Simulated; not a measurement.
# C₁₀H₈: a spread of methods and bases, part 2 of 2

Gaussian basis; the settings change from run to run.

### Step 7. r2SCAN50/6-31G

This run has a point charge of 1.00 e beside it.

Input file in.yaml:

```yaml
crystal:
  periodic: [false, false, false]
  atoms:
    - {symbol: C, position_ang: [1.374058, -1.914205, 0.601942]}
    - {symbol: C, position_ang: [1.801179, -1.210430, -0.516739]}
    - {symbol: C, position_ang: [1.234449, -0.085445, -1.101485]}
    - {symbol: C, position_ang: [0.105765, 0.617383, -0.720725]}
    - {symbol: C, position_ang: [-0.410136, 1.747882, -1.359940]}
    - {symbol: C, position_ang: [-1.553841, 2.159861, -0.672622]}
    - {symbol: C, position_ang: [-1.790366, 1.309546, 0.409603]}
    - {symbol: C, position_ang: [-0.791581, 0.332406, 0.429742]}
    - {symbol: C, position_ang: [-0.678428, -0.692893, 1.351060]}
    - {symbol: C, position_ang: [0.282027, -1.692800, 1.431171]}
    - {symbol: H, position_ang: [1.988644, -2.769373, 0.869479]}
    - {symbol: H, position_ang: [2.696871, -1.590793, -0.997111]}
    - {symbol: H, position_ang: [1.745262, 0.300131, -1.980958]}
    - {symbol: H, position_ang: [0.014232, 2.214653, -2.237642]}
    - {symbol: H, position_ang: [-2.166057, 3.011714, -0.939130]}
    - {symbol: H, position_ang: [-2.603248, 1.383394, 1.118189]}
    - {symbol: H, position_ang: [-1.450755, -0.714804, 2.116633]}
    - {symbol: H, position_ang: [0.164324, -2.394925, 2.250234]}
basis:
  gaussian: {orbitals: 6-31G, point_charges: [{charge: 1.00, position_ang: [7.408, 0.369, -0.971]}]}
hamiltonian: {xc: {name: r2SCAN50}}
output: {forces: true}
```

Run with:

```console
$ dft run in.yaml --threads 2 --pin off --events-out ev --progress --plain --max-ram 22528MiB --backend cpu
```

What it wrote:

```text
Functional definition: r2SCAN50
  name "r2SCAN50"
  cite "Bursch, Neugebauer, Ehlert & Grimme, J. Chem. Phys. 156, 134105 (2022) doi:10.1063/5.0086040"
  cite "Furness, Kaplan, Ning, Perdew & Sun, J. Phys. Chem. Lett. 11, 8208 (2020) doi:10.1021/acs.jpclett.0c02405"
  cite "Furness, Kaplan, Ning, Perdew & Sun, J. Phys. Chem. Lett. 11, 9248 (2020) doi:10.1021/acs.jpclett.0c03077"
  parent r2scan
  parameter a = 0.5
  parameter k0 = 0.174
  parameter k1 = 0.065
  parameter a1 = 4.9479
  exchange = (1 - a)*r2scan_x(k0 = k0, k1 = k1, a1 = a1) + a*exact_x
  correlation = r2scan_c
1526 factors; integrals over basis functions are off by at most 1.9e-4 eV
mean field evaluation 1: about -10483.1520 eV, gradient 3.8e1 eV
mean field evaluation 2: about -10485.7003 eV, gradient 2.2e1 eV
mean field evaluation 4: about -10487.0511 eV, gradient 3.0e0 eV
mean field evaluation 8: about -10487.9690 eV, gradient 3.6e-1 eV
mean field evaluation 16: about -10487.9695 eV, gradient 5.4e-4 eV
mean field -10487.96952511 eV, -385.4257710467 hartree, gradient 6.1e-5 eV, S^2 0.000000; 0 other end points of the search recorded, 0 dependent functions left out
the calculation of the forces begins
reference -10487.96953000 eV, -385.4257712263 hartree; 34, 34 occupied and 72, 72 virtual orbitals, 1526 factors
Total energy: -10487.96953000 eV, -385.4257712263 hartree
Atom 0 at     1.374058    -1.914205     0.601942 Å, force     0.073822    -0.160282     0.114439 eV/Å
Atom 1 at     1.801179    -1.210430    -0.516739 Å, force     0.142620     0.075938    -0.060572 eV/Å
Atom 2 at     1.234449    -0.085445    -1.101485 Å, force     0.107178     0.018195    -0.083639 eV/Å
Atom 3 at     0.105765     0.617383    -0.720725 Å, force     0.129021    -0.010187    -0.126857 eV/Å
Atom 4 at    -0.410136     1.747882    -1.359940 Å, force     0.124393     0.108431    -0.166765 eV/Å
Atom 5 at    -1.553841     2.159861    -0.672622 Å, force    -0.191894     0.257821    -0.064211 eV/Å
Atom 6 at    -1.790366     1.309546     0.409603 Å, force    -0.166872     0.031452     0.153882 eV/Å
Atom 7 at    -0.791581     0.332406     0.429742 Å, force    -0.048118    -0.087791     0.125745 eV/Å
Atom 8 at    -0.678428    -0.692893     1.351060 Å, force    -0.167075     0.039913     0.119721 eV/Å
Atom 9 at     0.282027    -1.692800     1.431171 Å, force     0.060335    -0.159458     0.131807 eV/Å
Atom 10 at     1.988644    -2.769373     0.869479 Å, force    -0.180573     0.190677    -0.062538 eV/Å
Atom 11 at     2.696871    -1.590793    -0.997111 Å, force    -0.234908     0.033390     0.072025 eV/Å
Atom 12 at     1.745262     0.300131    -1.980958 Å, force    -0.159562    -0.096730     0.180975 eV/Å
Atom 13 at     0.014232     2.214653    -2.237642 Å, force    -0.157525    -0.135978     0.250302 eV/Å
Atom 14 at    -2.166057     3.011714    -0.939130 Å, force     0.193017    -0.284053     0.084995 eV/Å
Atom 15 at    -2.603248     1.383394     1.118189 Å, force     0.247273    -0.016643    -0.233996 eV/Å
Atom 16 at    -1.450755    -0.714804     2.116633 Å, force     0.215555    -0.006230    -0.212440 eV/Å
Atom 17 at     0.164324    -2.394925     2.250234 Å, force     0.025702     0.189716    -0.235554 eV/Å
Dipole moment:    -0.100189    -0.137006     0.161063 e Å
```

It took 9.1 s on 2 threads of AMD EPYC 7R13, shared host; peak memory 0.38 GiB.

Largest force 0.354 eV/Å, dipole 1.12 D.

### Step 8. revPBE0/6-31G

Options: unrestricted orbitals, D4 dispersion.

in.yaml: that of step 7 with these lines changed.

```diff
@@ -22,4 +22,5 @@
 basis:
-  gaussian: {orbitals: 6-31G, point_charges: [{charge: 1.00, position_ang: [7.408, 0.369, -0.971]}]}
-hamiltonian: {xc: {name: r2SCAN50}}
+  gaussian: {orbitals: 6-31G}
+magnetization: {spin_polarized: true, initial_magnetization: 0}
+hamiltonian: {xc: {name: revPBE0}, dispersion: d4}
 output: {forces: true}
```

Launched as before.

What it wrote:

```text
Functional definition: revPBE0
  name "revPBE0"
  cite "Zhang & Yang, Phys. Rev. Lett. 80, 890 (1998) doi:10.1103/PhysRevLett.80.890"
  cite "Adamo & Barone, J. Chem. Phys. 110, 6158 (1999) doi:10.1063/1.478522"
  cite "Perdew, Burke & Ernzerhof, Phys. Rev. Lett. 77, 3865 (1996) doi:10.1103/PhysRevLett.77.3865"
  parameter a = 0.25
  parameter kappa = 1.245
  parameter beta = 0.06672455060314922
  exchange = (1 - a)*pbe_x(kappa = kappa, mu = beta*pi^2/3) + a*exact_x
  correlation = pbe_c(beta = beta)
1526 factors; integrals over basis functions are off by at most 1.9e-4 eV
mean field evaluation 1: about -10485.7300 eV, gradient 3.4e1 eV
mean field evaluation 2: about -10486.5846 eV, gradient 3.1e1 eV
mean field evaluation 4: about -10491.9052 eV, gradient 2.4e0 eV
mean field evaluation 8: about -10492.3807 eV, gradient 3.3e-1 eV
mean field evaluation 16: about -10492.3813 eV, gradient 6.1e-5 eV
mean field -10492.38126216 eV, -385.5878993928 hartree, gradient 6.1e-5 eV, S^2 0.000000; 1 other end points of the search recorded, 0 dependent functions left out
the calculation of the forces begins
reference -10492.38128867 eV, -385.5879003672 hartree; 34, 34 occupied and 72, 72 virtual orbitals, 1526 factors
Total energy: -10493.72161174 eV, -385.6371563316 hartree
Atom 0 at     1.374058    -1.914205     0.601942 Å, force     0.213488    -0.296792     0.092944 eV/Å
Atom 1 at     1.801179    -1.210430    -0.516739 Å, force     0.289638    -0.102238    -0.176145 eV/Å
Atom 2 at     1.234449    -0.085445    -1.101485 Å, force     0.159760     0.114598    -0.268888 eV/Å
Atom 3 at     0.105765     0.617383    -0.720725 Å, force     0.133636    -0.153672     0.025692 eV/Å
Atom 4 at    -0.410136     1.747882    -1.359940 Å, force     0.223318     0.290015    -0.506651 eV/Å
Atom 5 at    -1.553841     2.159861    -0.672622 Å, force    -0.404640     0.563103    -0.176101 eV/Å
Atom 6 at    -1.790366     1.309546     0.409603 Å, force    -0.479834     0.066697     0.394921 eV/Å
Atom 7 at    -0.791581     0.332406     0.429742 Å, force     0.095740    -0.165720     0.074104 eV/Å
Atom 8 at    -0.678428    -0.692893     1.351060 Å, force    -0.234307    -0.010547     0.236582 eV/Å
Atom 9 at     0.282027    -1.692800     1.431171 Å, force    -0.062580    -0.214123     0.274896 eV/Å
Atom 10 at     1.988644    -2.769373     0.869479 Å, force     0.042077    -0.058437     0.018351 eV/Å
Atom 11 at     2.696871    -1.590793    -0.997111 Å, force     0.054865    -0.021359    -0.031520 eV/Å
Atom 12 at     1.745262     0.300131    -1.980958 Å, force     0.032928     0.011715    -0.043405 eV/Å
Atom 13 at     0.014232     2.214653    -2.237642 Å, force     0.000430     0.011129    -0.011625 eV/Å
Atom 14 at    -2.166057     3.011714    -0.939130 Å, force    -0.007317     0.010275    -0.003176 eV/Å
Atom 15 at    -2.603248     1.383394     1.118189 Å, force    -0.013344     0.006773     0.005956 eV/Å
Atom 16 at    -1.450755    -0.714804     2.116633 Å, force    -0.034233    -0.009567     0.042942 eV/Å
Atom 17 at     0.164324    -2.394925     2.250234 Å, force    -0.009626    -0.041850     0.051125 eV/Å
Dipole moment:     0.147549    -0.205340     0.064225 e Å
```

It took 10 s on 2 threads of AMD EPYC 7R13, shared host; peak memory 0.5 GiB.

Largest force 0.715 eV/Å, dipole 1.25 D, ⟨S²⟩ 0.000.

### Step 9. HSE06/def2-SVP

Options: charge +1, multiplicity 2, atoms shaken by 0.03 Å, a point charge of 0.50 e beside it, D4 dispersion.

Input file in.yaml:

```yaml
crystal:
  periodic: [false, false, false]
  atoms:
    - {symbol: C, position_ang: [1.376156, -1.957771, 0.580432]}
    - {symbol: C, position_ang: [1.780482, -1.165793, -0.489621]}
    - {symbol: C, position_ang: [1.222871, -0.087628, -1.133901]}
    - {symbol: C, position_ang: [0.062607, 0.617420, -0.714877]}
    - {symbol: C, position_ang: [-0.401379, 1.693343, -1.363726]}
    - {symbol: C, position_ang: [-1.507658, 2.170423, -0.704117]}
    - {symbol: C, position_ang: [-1.785228, 1.234305, 0.423990]}
    - {symbol: C, position_ang: [-0.776848, 0.299854, 0.484638]}
    - {symbol: C, position_ang: [-0.625953, -0.727473, 1.392104]}
    - {symbol: C, position_ang: [0.286617, -1.691116, 1.418830]}
    - {symbol: H, position_ang: [1.988556, -2.746355, 0.834395]}
    - {symbol: H, position_ang: [2.688837, -1.605446, -1.026927]}
    - {symbol: H, position_ang: [1.709956, 0.316254, -1.985577]}
    - {symbol: H, position_ang: [0.039614, 2.151588, -2.253287]}
    - {symbol: H, position_ang: [-2.181431, 3.038862, -0.902873]}
    - {symbol: H, position_ang: [-2.643523, 1.349981, 1.080806]}
    - {symbol: H, position_ang: [-1.458904, -0.773282, 2.105335]}
    - {symbol: H, position_ang: [0.211675, -2.398082, 2.231142]}
basis:
  gaussian: {orbitals: def2-SVP, point_charges: [{charge: 0.50, position_ang: [5.807, -0.856, -0.136]}]}
total_charge: 1
magnetization: {spin_polarized: true, initial_magnetization: 1}
hamiltonian: {xc: {name: HSE06}, dispersion: d4}
output: {forces: true}
```

Same command.

What it wrote:

```text
Functional definition: HSE06
  name "HSE06"
  cite "Heyd, Scuseria & Ernzerhof, J. Chem. Phys. 118, 8207 (2003) doi:10.1063/1.1564060"
  cite "Krukau, Vydrov, Izmaylov & Scuseria, J. Chem. Phys. 125, 224106 (2006) doi:10.1063/1.2404663"
  cite "Heyd & Scuseria, J. Chem. Phys. 120, 7274 (2004) doi:10.1063/1.1668634"
  cite "Ernzerhof & Perdew, J. Chem. Phys. 109, 3313 (1998) doi:10.1063/1.476928"
  cite "Perdew, Burke & Ernzerhof, Phys. Rev. Lett. 77, 3865 (1996) doi:10.1103/PhysRevLett.77.3865"
  parent pbe
  parameter a = 0.25
  parameter omega = 0.11/bohr
  # The whole range is PBE's own exchange, as in plane waves. The composition of these papers is wPBEh.
  exchange = pbe_x - a*pbe_x_sr(omega) + a*exact_x_sr(omega)
  correlation = pbe_c
1870 factors; integrals over basis functions are off by at most 1.3e-3 eV
137 factors; integrals over basis functions are off by at most 2.6e-7 eV
mean field evaluation 1: about -10456.1043 eV, gradient 4.7e1 eV
mean field evaluation 2: about -10453.3586 eV, gradient 5.3e1 eV
mean field evaluation 4: about -10468.4603 eV, gradient 6.0e0 eV
mean field evaluation 8: about -10469.1577 eV, gradient 1.2e0 eV
mean field evaluation 16: about -10469.1690 eV, gradient 3.1e-2 eV
mean field evaluation 32: about -10469.1690 eV, gradient 7.7e-5 eV
mean field -10469.16898785 eV, -384.7348640459 hartree, gradient 3.4e-5 eV, S^2 0.775019; 5 other end points of the search recorded, 0 dependent functions left out
the calculation of the forces begins
reference -10469.16902999 eV, -384.7348655945 hartree; 34, 33 occupied and 146, 147 virtual orbitals, 1870 factors
Total energy: -10469.59950382 eV, -384.7506852161 hartree
Atom 0 at     1.376156    -1.957771     0.580432 Å, force    -1.964278     2.959105    -0.018219 eV/Å
Atom 1 at     1.780482    -1.165793    -0.489621 Å, force     2.036710    -1.980741    -1.452216 eV/Å
Atom 2 at     1.222871    -0.087628    -1.133901 Å, force    -2.049450     1.022850     1.601359 eV/Å
Atom 3 at     0.062607     0.617420    -0.714877 Å, force     2.935168    -5.032190     2.546055 eV/Å
Atom 4 at    -0.401379     1.693343    -1.363726 Å, force    -1.980341     4.153059    -1.985315 eV/Å
Atom 5 at    -1.507658     2.170423    -0.704117 Å, force    -1.792771    -0.592846     1.685041 eV/Å
Atom 6 at    -1.785228     1.234305     0.423990 Å, force    -1.234682     3.352121    -1.493286 eV/Å
Atom 7 at    -0.776848     0.299854     0.484638 Å, force     2.311870    -0.836081    -1.922201 eV/Å
Atom 8 at    -0.625953    -0.727473     1.392104 Å, force    -3.317168     2.586369    -0.201245 eV/Å
Atom 9 at     0.286617    -1.691116     1.418830 Å, force     3.123186    -3.143694     0.192151 eV/Å
Atom 10 at     1.988556    -2.746355     0.834395 Å, force     1.408080    -2.160189     0.580669 eV/Å
Atom 11 at     2.688837    -1.605446    -1.026927 Å, force    -0.978051     0.706176     0.663946 eV/Å
Atom 12 at     1.709956     0.316254    -1.985577 Å, force     0.621269     0.277676    -1.074401 eV/Å
Atom 13 at     0.039614     2.151588    -2.253287 Å, force    -0.005515    -0.117495     0.053941 eV/Å
Atom 14 at    -2.181431     3.038862    -0.902873 Å, force     0.743415    -0.621411    -0.117092 eV/Å
Atom 15 at    -2.643523     1.349981     1.080806 Å, force    -0.105220    -0.126450     0.212842 eV/Å
Atom 16 at    -1.458904    -0.773282     2.105335 Å, force     0.299071    -0.061582     0.268782 eV/Å
Atom 17 at     0.211675    -2.398082     2.231142 Å, force    -0.237127    -0.398532     0.440632 eV/Å
Dipole moment:    -0.272548     0.076296     0.077416 e Å
```

Run time: 25 s. Hardware: 2 threads of AMD EPYC 7R13, shared host; peak memory 0.9 GiB.

Largest force 6.358 eV/Å, ⟨S²⟩ 0.775.

### Step 10. RPA/pcseg-2

Set apart from the defaults: unrestricted orbitals.

Input file in.yaml:

```yaml
crystal:
  periodic: [false, false, false]
  atoms:
    - {symbol: C, position_ang: [1.374058, -1.914205, 0.601942]}
    - {symbol: C, position_ang: [1.801179, -1.210430, -0.516739]}
    - {symbol: C, position_ang: [1.234449, -0.085445, -1.101485]}
    - {symbol: C, position_ang: [0.105765, 0.617383, -0.720725]}
    - {symbol: C, position_ang: [-0.410136, 1.747882, -1.359940]}
    - {symbol: C, position_ang: [-1.553841, 2.159861, -0.672622]}
    - {symbol: C, position_ang: [-1.790366, 1.309546, 0.409603]}
    - {symbol: C, position_ang: [-0.791581, 0.332406, 0.429742]}
    - {symbol: C, position_ang: [-0.678428, -0.692893, 1.351060]}
    - {symbol: C, position_ang: [0.282027, -1.692800, 1.431171]}
    - {symbol: H, position_ang: [1.988644, -2.769373, 0.869479]}
    - {symbol: H, position_ang: [2.696871, -1.590793, -0.997111]}
    - {symbol: H, position_ang: [1.745262, 0.300131, -1.980958]}
    - {symbol: H, position_ang: [0.014232, 2.214653, -2.237642]}
    - {symbol: H, position_ang: [-2.166057, 3.011714, -0.939130]}
    - {symbol: H, position_ang: [-2.603248, 1.383394, 1.118189]}
    - {symbol: H, position_ang: [-1.450755, -0.714804, 2.116633]}
    - {symbol: H, position_ang: [0.164324, -2.394925, 2.250234]}
basis:
  gaussian: {orbitals: pcseg-2}
magnetization: {spin_polarized: true, initial_magnetization: 0}
hamiltonian: {xc: {name: HF}}
correlation: {method: rpa}
```

Run with:

```console
$ dft run in.yaml --threads 2 --pin off --events-out ev --progress --plain --max-ram 22528MiB --backend cuda --devices 0, --max-vram 18GiB
```

What it wrote:

```text
Functional definition: HF
  name "HF"
  cite "Fock, Z. Phys. 61, 126 (1930) doi:10.1007/BF01340294"
  parent pbe
  exchange = exact_x
  correlation = 0
2471 factors; integrals over basis functions are off by at most 8.3e-4 eV
mean field evaluation 1: about -10425.9232 eV, gradient 3.3e1 eV
mean field evaluation 2: about -10425.9676 eV, gradient 3.3e1 eV
mean field evaluation 4: about -10432.4361 eV, gradient 5.5e0 eV
mean field evaluation 8: about -10432.6005 eV, gradient 3.0e-1 eV
mean field evaluation 16: about -10433.3228 eV, gradient 1.9e-1 eV
mean field -10433.32395185 eV, -383.4175832694 hartree, gradient 2.0e-6 eV, S^2 1.404456; 1 other end points of the search recorded, 0 dependent functions left out
10 core orbitals not correlated: weight in the atoms' cores, before any rotation towards them, 1.000 or more for the frozen orbitals, at most 0.000 for the correlated occupied ones
reference -10433.32395185 eV, -383.4175832694 hartree; 24, 24 occupied and 378, 378 virtual orbitals, 2471 factors
Total energy: -10480.13313538 eV, -385.1377890358 hartree
```

Run time: 7 s. Hardware: 1 × H100 (card shared with other runs) with 2 threads of AMD EPYC 7R13, shared host; peak host memory 2.1 GiB.

⟨S²⟩ 1.404. The spin excess of 1.40 shows a contaminated determinant.

### Step 11. All runs side by side

```tsv
level	charge	multiplicity	geometry	functions	energy (eV)	time
PBE/pcseg-2	0	1	shaken, point charge	412	-10482.822	2.7 s
PBEsol/6-31G*	1	2	shaken, point charge	166	-10425.305	11 s
PBEsol/ANO-RCC-VTZP	0	1	relaxed	412	-10449.119	1.9 min
B2GP-PLYP/cc-pVTZ-DK	0	3	relaxed	412	-10492.831	23 s
LC-wPBE/ANO-RCC-VTZP	0	1	relaxed	412	-10498.935	12 s
r2SCAN50/6-31G	0	1	relaxed, point charge	106	-10487.970	9.1 s
revPBE0/6-31G	0	1	relaxed	106	-10493.722	10 s
HSE06/def2-SVP	1	2	shaken, point charge	180	-10469.600	25 s
RPA/pcseg-2	0	1	relaxed	412	-10480.133	7 s
```

### Step 12. What came out

The summary covers parts 1 to 2.

| quantity | value |
| --- | --- |
| runs | 9 |
| quickest | PBE/pcseg-2, 2.7 s |
| slowest | PBEsol/ANO-RCC-VTZP, 1.9 min |
| spread of total energies, same state and geometry | 49.8 eV |
| dipole, same state and geometry | 0.88 to 1.35 D |

Run time spans a factor of 42, from PBE/pcseg-2 to PBEsol/ANO-RCC-VTZP. The jobs differ in tasks and options as well as level. Total energies at one charge and spin differ by 50 eV between levels, so only differences within one level mean anything. At the PBE0-D4/def2-TZVP geometry and in the same state, the sound runs without point charges leave forces up to 0.72 eV/Å (revPBE0/6-31G). At that geometry and state the dipole changes by 53 % between the lowest and highest value.
